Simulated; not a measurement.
In plane-wave PAW PBEsol, TiFe in the CsCl type structure (Pm-3m) relaxes to a = 2.916 Å. Against the elements it lies at -0.47 eV/atom, with no fitted shifts.

Electronic character: metallic (no gap). The magnetic state found is non-magnetic (starting moments vanished).

An equation-of-state fit gives a bulk modulus of 210 GPa. The relaxed-ion elastic constants in GPa are C11 = 408, C12 = 111, C44 = 76.9. The elastic constants imply a Debye temperature near 546 K. The highest mode at Γ lies at 249 cm⁻¹.

Measured, for comparison: ΔH_f (eV/atom) -0.23 [room temperature; 298 K; as given in Amanda Wang, Ryan Kingsbury, Matthew McDermott et al., Scientific Reports (2021), doi:10.1038/s41598-021-94550-5] against -0.47. The calculation is for a static lattice.

The workflow started from an entry of the Crystallography Open Database (COD). Its standing as an ambient phase is unchecked. Symmetry was held in the PBEsol relaxation; of distortions, only those at the zone centre were tested. The workflow began spin-polarised and lost its moments. As this level gives no gap, shear constants depend on the k-mesh and smearing (Fermi–Dirac, 0.1 eV here). As this level gives no gap, phonon frequencies hold no LO–TO term and depend on the k-mesh and smearing (Fermi–Dirac, 0.1 eV here). The references are the lowest solids computed at this level, not always the standard phases.

Potentials: the later of the program's two PAW sets.
